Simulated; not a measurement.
**Question.** SnO$_{2}$ (rutile, P4_2/mnm) is relaxed with DFT-PBE with PAW potentials. What lattice parameters of the conventional cell result?

**Answer.** a = 4.827 Å, c = 3.238 Å.

**Question.** Give the free coordinates with the occupied sites.

**Answer.** In one choice of origin and axes:

```json
[
 {"atom": "Sn", "site": "2a", "symmetry": "m.mm", "x": "0.0000", "y": "0.0000", "z": "0.0000"},
 {"atom": "O", "site": "4f", "symmetry": "m.2m", "x": "0.3066", "y": "0.3066", "z": "0.0000"}
]
```

**Question.** Is it a metal or does it have a gap at this level?

**Answer.** A gap of 0.68 eV, direct.

Measured, for comparison: a (Å) 4.737 [room temperature; as given in Zenji Hiroi, Progress in Solid State Chemistry (2015), arXiv:1503.02262] against 4.827; c (Å) 3.186 [room temperature; as given in Zenji Hiroi, Progress in Solid State Chemistry (2015), arXiv:1503.02262] against 3.238. The calculation is for a static lattice.

Symmetry was held in the PBE relaxation. Scalar-relativistic: spin–orbit coupling is off unless named, which matters more the heavier the elements.

Potentials: the later of the program's two PAW sets.
